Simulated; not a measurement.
Co, first-principles data

Co:
```
Co
1.0
    2.45593     0.00000     0.00000
   -1.22797     2.12690     0.00000
    0.00000     0.00000     3.96777
Co
2
Direct
  0.33333   0.66667   0.75000
  0.66667   0.33333   0.25000
```
The run is spin-polarised; directions of the spins, atom by atom: ↑ ↑.

Space group P6_3/mmc (No. 194), hcp (Mg type); conventional cell a = 2.4559 Å, b = 2.4559 Å, c = 3.9678 Å, α = 90.00°, β = 90.00°, γ = 120.00°.

Method: PBEsol in a plane-wave PAW code. Structure relaxed to zero pressure with the same functional. Other levels are named where they apply.

### Cell and energy

- Volume per atom = 10.36 Å³
- Density = 9.44 g/cm³

### Electronic structure

- Electronic character = metallic (no gap)
- Density of states at the Fermi level = 0.82 states/eV per atom (mean over ±0.08 eV)

### Magnetism

- Magnetic order: ferromagnetic
- Net moment: 1.56 μB per atom

Measured values beside these (the calculation is for a static lattice, so differences also hold thermal and zero-point effects unless the basis says static lattice):

| quantity | measured | PBEsol | basis and source |
|---|---|---|---|
| V (Å³/atom) | 10.96 | 10.36 | static lattice; 0 K; as given in K. Lejaeghere, V. Van Speybroeck, G. Van Oost et al., Critical reviews in solid state and materials sciences (2013), arXiv:1204.2733 |

Symmetry was held in the PBEsol relaxation. Spin order of the final state: ferromagnetic, chosen from 5 collinear starts compared on coarse meshes (ties went to the first, and starts can fall back to one state), not a proven ground state. Textbook magnetic order: ferromagnetic. Axis ratios of metals converge slowly with the k-mesh, so a and c are less sure than the volume.

Potentials: the earlier of the program's two PAW sets. The files were generated under PBE; for other functionals the program regenerates the frozen cores, and for LDA and PBEsol the local potential too.
